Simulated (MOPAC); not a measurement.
# PM6-D3H4 run of C3H6O (acetone)

Aim: the vertical ionisation energy of C3H6O (acetone) at PM6-D3H4, from 2 runs. 

Program for the calculation: MOPAC 23.2.5.

2 further runs of the same task are left out: 2 set aside as unsound or not needed.

**What is known from experiment.**

The most precise data for acetone, $\mathrm{CH_3C(O)CH_3}$, are its rotational constants. For the ground vibrational state of the main isotopologue, $A = 10165.21778(28)$, $B = 8515.16307(25)$ and $C = 4910.19878(21)$ MHz, quoted from earlier work [2]. For $\mathrm{^{13}CH_3C(O)CH_3}$, millimetre and submillimetre absorption of an enriched gas sample gave $A = 10083.03346(8)$, $B = 8277.506507(96)$ and $C = 4811.468723(58)$ MHz, in a fit reaching 1100 GHz [2]. Both sets come from the ERHAM internal-rotation model in A-reduction, with standard errors in parentheses [2]. The substitution lowers $A$, $B$ and $C$ by 82.2, 237.7 and 98.7 MHz; a calculated geometry should reproduce these differences closely, with no change in its electronic energy surface.

Two torsionally excited states of the main isotopologue were fitted from room-temperature spectra; the constants are effective ones, and the authors advise caution with the excited-state model [1]. For $v_{12}=1$, $A = 10177.0066(33)$, $B = 8502.9735(21)$ and $C = 4910.3451(15)$ MHz [1]. For $v_{17}=1$, $A = 10191.123(98)$ and $B = 8480.859(81)$ MHz [1]. Relative to the ground state, $A$ rises by 11.8 and 25.9 MHz and $B$ falls by 12.2 and 34.3 MHz, so a single torsional quantum moves these constants by far more than the fitting errors.

The dipole moment is $2.93 \pm 0.03$ D along the $b$ inertial axis, an earlier result that two papers quote [1][2]. As this is the only nonzero component [2], it can be compared directly with a calculated total moment. The effective barrier to methyl internal rotation, derived in earlier work for the main isotopologue, is $249.232\ \mathrm{cm^{-1}}$ [2].

The vibrational data are coarser. Acetone vapour in humid air absorbs near 2970, 1735, 1435, 1365, 1217 and $1092\ \mathrm{cm^{-1}}$, an attribution that rests on a database [4]. A peak at $1738\ \mathrm{cm^{-1}}$, which emerged when 2-propanol was heated over alumina, was assigned to the C=O stretch of acetone [5]. It agrees with the 1735 band to $3\ \mathrm{cm^{-1}}$.

Acetone diluted 1:10 in porous $\mathrm{N_2}$ ice at 11 K, measured by FTIR transmission before irradiation, has its C=O stretch at $1710.9\ \mathrm{cm^{-1}}$ [3]. This is 24 to $27\ \mathrm{cm^{-1}}$ below the gas values, probably because of the surroundings, so the gas values are the better reference for a free molecule. Other bands of the ice include the $\mathrm{CC_2}$ symmetric and antisymmetric stretches at 791.8 and $1229.0\ \mathrm{cm^{-1}}$, $\mathrm{CH_3}$ rocking at 871.3, 897.9 and $1096.8\ \mathrm{cm^{-1}}$, and asymmetric $\mathrm{CH_3}$ stretches at 2970.2 and $3006.3\ \mathrm{cm^{-1}}$ [3]. Bands at 1366.2 and $1419.7\ \mathrm{cm^{-1}}$ are both assigned to symmetric $\mathrm{CH_3}$ deformation [3]; for the second this is unusual, since acetone bands above $1400\ \mathrm{cm^{-1}}$ normally belong to asymmetric deformations.

A static calculation yields equilibrium rotational constants, which differ from the ground-state ones by up to about 1 %, and harmonic wavenumbers, which lie above the observed fundamentals by roughly $30\ \mathrm{cm^{-1}}$ for C=O and by some 4 % for the C–H stretches.

Sources

[1] "Laboratory rotational spectroscopy of isotopic acetone, CH$_3^{13}$C(O)CH$_3$ and $^{13}$CH$_3$C(O)CH$_3$, and astronomical search in Sagittarius B2(N2)" (2019, arXiv:1907.08073)
[2] "LLWP -- A new Loomis-Wood Software at the Example of Acetone-13C1" (2022, arXiv:2207.13953)
[3] "Chemical reactions in the nitrogen-acetone ice induced by cosmic ray analogs: relevance for the Solar System" (2017, arXiv:1712.01829)
[4] "In situ IR spectroscopy data and effect of the operational parameters on the photocatalytic activity of N-doped TiO2" (2019, doi:10.1016/j.dib.2019.103917)
[5] "Na-Influenced Bulk and Surface Properties of the So-Called Iota(ι)-Alumina: Spectroscopy and Microscopy Studies" (2021, doi:10.3389/fchem.2021.633877)

This is context; the session makes no direct comparison.

### 1 Starting point

C3H6O has 10 atoms, charge 0, and is taken as a singlet. As SMILES, `CC(C)=O`. The shape was relaxed beforehand at PM6-D3H4.

Bond lengths: C1–C2 1.506 Å, C2–C3 1.506 Å, C2–O4 1.210 Å, C1–H5 1.112 Å, C1–H6 1.115 Å, C1–H7 1.117 Å, C3–H8 1.115 Å, C3–H9 1.117 Å, C3–H10 1.112 Å. Some angles: C1–C2–C3 116.3°, C1–C2–O4 121.8°, C3–C2–O4 121.8°, C2–C1–H5 111.3°, C2–C1–H6 109.4°, C2–C1–H7 109.5°, C2–C3–H8 109.4°, C2–C3–H9 109.5°, C2–C3–H10 111.3°, H5–C1–H6 109.1°.

### 2 Vibrational wavenumbers at PM6-D3H4

c3h6o.mop

```
THERMO(298,398,100) FORCE SINGLET PM6-D3H4 AUX(PRECISION=6) THREADS=1

CC(C)=O
C     -0.750245 +1     0.857964 +1    -0.587451 +1
C      0.502219 +1     0.044085 +1    -0.398832 +1
C      0.522764 +1    -0.884184 +1     0.786302 +1
O      1.440796 +1     0.131227 +1    -1.158064 +1
H     -1.660413 +1     0.238145 +1    -0.435481 +1
H     -0.757063 +1     1.701104 +1     0.141848 +1
H     -0.765120 +1     1.285048 +1    -1.619695 +1
H     -0.093871 +1    -1.785272 +1     0.561349 +1
H      1.571682 +1    -1.215166 +1     0.982169 +1
H      0.121140 +1    -0.386218 +1     1.695359 +1
```

Command:

```
$ mopac c3h6o.mop
```

c3h6o.out:

```text
MOPAC v23.2.5
PM6-D3H4 CALCULATION RESULTS
[...]
           Empirical Formula: C3 H6 O  =    10 atoms
      MOLECULAR POINT GROUP   :   C2
[...]
 DIPOLE           X         Y         Z       TOTAL
 POINT-CHG.    -1.801     2.899    -0.000     3.413
 HYBRID        -0.010     0.016     0.000     0.019
 SUM           -1.811     2.915    -0.000     3.432
          GRADIENT NORM =   0.01433
[...]
          ZERO POINT ENERGY      48.626 KCAL/MOL
[...]
 FREQUENCY            82.06         C  1 -- H  6         +16.6% (491.9%)      3.4%
[...]
 FREQUENCY            91.03         C  3 -- H  8         +17.3% (463.1%)      1.9%
[...]
 FREQUENCY          2671.97         C  1 -- H  5         +30.3% ( 57.2%)     99.3%
[...]
 FREQUENCY          2673.69         C  3 -- H 10         +30.6% ( 57.4%)     99.3%
[...]
 FREQUENCY          2850.48         C  3 -- H 10         +17.4% ( 39.2%)     98.0%
[...]
 FREQUENCY          2857.92         C  1 -- H  5         +17.8% ( 39.6%)     97.6%
[...]
   TEMP. (K)   PARTITION FUNCTION   H.O.F.    ENTHALPY  HEAT CAPACITY ENTROPY
                                   KCAL/MOL   CAL/MOLE    CAL/K/MOL  CAL/K/MOL
 298.00  VIB.     0.1303D+02                  1610.2415    10.8813    10.5047
         ROT.     0.2091D+05                   888.2803     2.9808    22.7497
         INT.     0.2724D+06                  2498.5218    13.8621    33.2544
         TRA.     0.4279D+27                  1480.4672     4.9680    38.0961
         TOT.                      -44.672    3978.9890    18.8301    71.3506
 298.00  VIB.     0.1303D+02                  1610.2415    10.8813    10.5047
         ROT.     0.2091D+05                   888.2803     2.9808    22.7497
[...]
           FORCE CONSTANT IN CARTESIAN COORDINATES (Millidynes/A)
    ATOM   CHEMICAL       X               Y               Z
   NUMBER   SYMBOL  FORCE CONSTANT  FORCE CONSTANT  FORCE CONSTANT
      1       C        7.162302        6.556413        5.965441
      2       C        9.961620       13.068769        3.316530
      3       C        6.564605        7.154108        5.965442
      4       O        4.552471        9.982820        0.332656
      5       H        1.182284        2.208876        2.098297
      6       H        1.075322        0.759402        3.579544
      7       H        1.133426        3.518570        0.832748
      8       H        0.618474        1.216272        3.579522
      9       H        3.911497        0.740509        0.832739
     10       H        1.332386        2.058742        2.098329
[...]
 * JOB ENDED NORMALLY *
[...]
```

Wall time 0.12 s (1 thread of AMD EPYC 9R14 (Zen 4), shared host).

### 3 The doublet cation: the energy at PM6-D3H4

c3h6o.mop

```
PM6-D3H4 1SCF CHARGE=1 DISP AUX(PRECISION=9) THREADS=1
C3H6O energy

C     -0.750245 1     0.857964 1    -0.587451 1
C      0.502219 1     0.044085 1    -0.398832 1
C      0.522764 1    -0.884184 1     0.786302 1
O      1.440796 1     0.131227 1    -1.158064 1
H     -1.660413 1     0.238145 1    -0.435481 1
H     -0.757063 1     1.701104 1     0.141848 1
H     -0.765120 1     1.285048 1    -1.619695 1
H     -0.093871 1    -1.785272 1     0.561349 1
H      1.571682 1    -1.215166 1     0.982169 1
H      0.121140 1    -0.386218 1     1.695359 1
```

Command:

```
$ mopac c3h6o.mop
```

c3h6o.out:

```text
MOPAC v23.2.5
PM6-D3H4 CALCULATION RESULTS
[...]
           Empirical Formula: C3 H6 O  =    10 atoms
      MOLECULAR POINT GROUP   :   C2
[...]
     SCF FIELD WAS ACHIEVED
[...]
                              SUM =        178.12940 KCAL/MOL = FINAL HEAT OF FORMATION
          TOTAL ENERGY            =       -731.24546 EV
          ELECTRONIC ENERGY       =      -2305.76539 EV
          CORE-CORE REPULSION     =       1574.51993 EV
          COSMO AREA              =        101.08 SQUARE ANGSTROMS
          COSMO VOLUME            =         84.96 CUBIC ANGSTROMS
          IONIZATION POTENTIAL    =         18.634597 EV
          ALPHA SOMO LUMO (EV)    =        -18.635 -6.608
          BETA  SOMO LUMO (EV)    =        -19.002 -9.114
          NO. OF ALPHA ELECTRONS  =         12
          NO. OF BETA  ELECTRONS  =         11
          MOLECULAR WEIGHT        =         58.0798         POINT GROUP:  C2
[...]
                             CARTESIAN COORDINATES
   1    C       -0.750245000     0.857964000    -0.587451000
   2    C        0.502219000     0.044085000    -0.398832000
   3    C        0.522764000    -0.884184000     0.786302000
   4    O        1.440796000     0.131227000    -1.158064000
   5    H       -1.660413000     0.238145000    -0.435481000
   6    H       -0.757063000     1.701104000     0.141848000
   7    H       -0.765120000     1.285048000    -1.619695000
   8    H       -0.093871000    -1.785272000     0.561349000
   9    H        1.571682000    -1.215166000     0.982169000
  10    H        0.121140000    -0.386218000     1.695359000
           Empirical Formula: C3 H6 O  =    10 atoms
[...]
              NET ATOMIC CHARGES AND DIPOLE CONTRIBUTIONS
  ATOM NO.   TYPE          CHARGE      No. of ELECS.   s-Pop       p-Pop
    1          C          -0.497704        4.4977     1.11525     3.38246
    2          C           0.391973        3.6080     1.15728     2.45075
    3          C          -0.497703        4.4977     1.11525     3.38246
    4          O           0.168364        5.8316     1.88037     3.95127
    5          H           0.242696        0.7573     0.75730
    6          H           0.245525        0.7545     0.75447
    7          H           0.229315        0.7707     0.77069
    8          H           0.245524        0.7545     0.75448
    9          H           0.229315        0.7707     0.77069
   10          H           0.242693        0.7573     0.75731
 DIPOLE           X         Y         Z       TOTAL
 POINT-CHG.    -1.302    -0.121     1.053     1.679
 HYBRID         0.429     0.040    -0.347     0.553
 SUM           -0.874    -0.081     0.707     1.127
[...]
                    (S**2)  =    0.791541
[...]
 * JOB ENDED NORMALLY *
[...]
```

Wall time 0.04 s (1 thread of AMD EPYC 9R14 (Zen 4), shared host).

### 4 Outcome

Level: PM6-D3H4.

```
                                          quantity           value
                run 2, PM6-D3H4: heat of formation  -44.7 kcal/mol
       run 2, PM6-D3H4: lowest harmonic wavenumber         82 cm⁻¹
      run 2, PM6-D3H4: highest harmonic wavenumber       2858 cm⁻¹
                run 2, PM6-D3H4: zero-point energy    203.5 kJ/mol
                      doublet cation: total energy    -26.87277 Eh
        doublet cation: HOMO energy (over α and β)       -18.64 eV
        doublet cation: LUMO energy (over α and β)        -9.11 eV
                 doublet cation: dispersion energy    -3.04 kJ/mol
                 doublet cation: heat of formation  178.1 kcal/mol
                              doublet cation: ⟨S²⟩           0.792
vertical ionisation energy (to the doublet cation)        9.662 eV
```

In words: Removing an electron at fixed nuclei costs 9.66 eV (223 kcal/mol). All 24 modes (run 2, PM6-D3H4) are real, so the shape is a minimum at this level.
